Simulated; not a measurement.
Task: MgF₂ (rutile, P4_2/mnm) is relaxed with PBE in a plane-wave PAW code. What lattice parameters of the conventional cell result?

Result: a = 4.698 Å, c = 3.093 Å.

Task: Give the free coordinates with the occupied sites.

Result: In one choice of origin and axes:

```csv
atom,site,symmetry,x,y,z
Mg,2a,m.mm,0.0000,0.0000,0.0000
F,4f,m.2m,0.3036,0.3036,0.0000
```

Task: Is it a metal or does it have a gap at this level?

Result: A gap of 6.84 eV, direct.

Measured, for comparison: gap (eV) 12.40 [temperature not stated; as given in Andrés Aguado, Andrés Ayuela, José M. López et al., Journal of the Physical Society of Japan (1999), arXiv:cond-mat/9901145] against 6.84. The calculation is for a static lattice.

The cell was relaxed with PBE under the symmetry of its start.

Potentials: the later of the program's two PAW sets.
